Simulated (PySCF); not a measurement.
# PF3 (phosphorus trifluoride) at revPBE/6-311+G(d,p)

What is the energy change on altering one bond length of PF3 (phosphorus trifluoride) at revPBE/6-311+G**? The job is set up through a Python script.

Program for the calculation: PySCF 2.14.0.

3 further runs of the same task are left out: 3 set aside as unsound or not needed. Runs told in other sessions of the task aren't counted.

**Experimental background.**

NIST CCCBDB quotes, for the gas: dipole moment 1.03 D.

The runs below are set against these values where they give the same quantity.

## 1. The structure to begin with

The species is PF3 (4 atoms), meant as a singlet with charge 0. SMILES: `FP(F)F`. The coordinates come from a PBE0-D4/def2-TZVP relaxation.

Bond lengths: F1–P2 1.572 Å, P2–F3 1.572 Å, P2–F4 1.572 Å. Angles: F1–P2–F3 97.6°, F1–P2–F4 97.6°, F3–P2–F4 97.6°.

## 2. The energy at revPBE/6-311+G(d,p)

input.py reads:

```python
# FP(F)F
from pyscf import gto, dft

mol = gto.M(
    atom='F 0.834400 -0.663200 0.874500; P -0.297500 0.314600 0.392300; F -1.061900 -0.696500 -0.536900; F 0.525000 1.045200 -0.730000',
    basis='6-311+g**',
    max_memory=1860,
    charge=0,
    spin=0,
    verbose=3,
)

calc0 = dft.RKS(mol, xc='revpbe')
calc0.conv_tol = 1e-10
calc0.grids.level = 5
calc0.kernel()
if not calc0.converged:
    calc0 = calc0.newton().run(calc0.mo_coeff, calc0.mo_occ)

e_final = calc0.e_tot
print('Final energy', e_final)
```

Run with:

```
OMP_NUM_THREADS=1 python input.py
```

What it wrote:

```text
converged SCF energy = -640.896118768956
Final energy -640.8961187689558
```

It took 12 s on 1 thread of Arm Neoverse V2, shared host; peak memory 0.48 GiB.

## 3. The distorted shape

input.py reads:

```python
from pyscf import gto, dft

molecule = gto.M(
    atom='F 0.423128 -1.028519 1.435680; P -0.708772 -0.050719 0.953480; F -1.473172 -1.061819 0.024280; F 0.525000 1.045200 -0.730000',
    verbose=4,
    basis='6-311+g**',
    max_memory=1860,
)

mf = dft.RKS(molecule, xc='revpbe')
mf.grids.level = 5
mf.conv_tol = 1e-10
mf.kernel()
if not mf.converged:
    mf = mf.newton().run(mf.mo_coeff, mf.mo_occ)

e_tot = mf.e_tot
print('E = %.10f Eh' % e_tot)
```

Run with:

```
OMP_NUM_THREADS=1 python input.py
```

What it wrote:

```text
PySCF version 2.14.0

[INPUT] num. atoms = 4
[INPUT] num. electrons = 42
[INPUT] charge = 0
[INPUT] spin (= nelec alpha-beta = 2S) = 0
[INPUT] symmetry False subgroup None
[INPUT] Mole.unit = angstrom
[INPUT] Symbol           X                Y                Z      unit          X                Y                Z       unit  Magmom
[INPUT]  1 F      0.423128000000  -1.028519000000   1.435680000000 AA    0.799596035635  -1.943619223912   2.713042002516 Bohr   0.0
[INPUT]  2 P     -0.708772000000  -0.050719000000   0.953480000000 AA   -1.339384964760  -0.095845019312   1.801816065250 Bohr   0.0
[INPUT]  3 F     -1.473172000000  -1.061819000000   0.024280000000 AA   -2.783891614378  -2.006547103860   0.045882550304 Bohr   0.0
[INPUT]  4 F      0.525000000000   1.045200000000  -0.730000000000 AA    0.992106215397   1.975141745395  -1.379500070932 Bohr   0.0

[... 72 lines left out ...]
converged SCF energy = -640.823347384878
E = -640.8233473849 Eh
```

Wall time 16 s (1 thread of Arm Neoverse V2, shared host); peak memory 0.48 GiB.

## 4. Results

At revPBE/6-311+G**:

| quantity | value |
| --- | --- |
| first shape: total energy | -640.89612 Eh |
| first shape: dipole moment | 1.15 D |
| first shape: HOMO energy | -7.98 eV |
| first shape: LUMO energy | -1.41 eV |
| first shape: HOMO–LUMO gap | 6.57 eV |
| distorted shape: total energy | -640.82335 Eh |
| distorted shape: dipole moment | 4.64 D |
| distorted shape: HOMO energy | -7.44 eV |
| distorted shape: LUMO energy | -4.80 eV |
| distorted shape: HOMO–LUMO gap | 2.64 eV |
| energy change with the P2–F4 bond stretched from 1.572 to 2.357 Å | 1.980 eV |

In words: With the P2–F4 bond stretched from 1.572 to 2.357 Å the energy rises by 1.98 eV (46 kcal/mol). The first shape isn't relaxed at this level, so the change isn't measured from a minimum. A restricted reference can't describe the breaking bond well at this length. Experiment gives 1.03 D for the dipole moment (NIST CCCBDB), so the computed value is 0.12 D (12 %) too high.
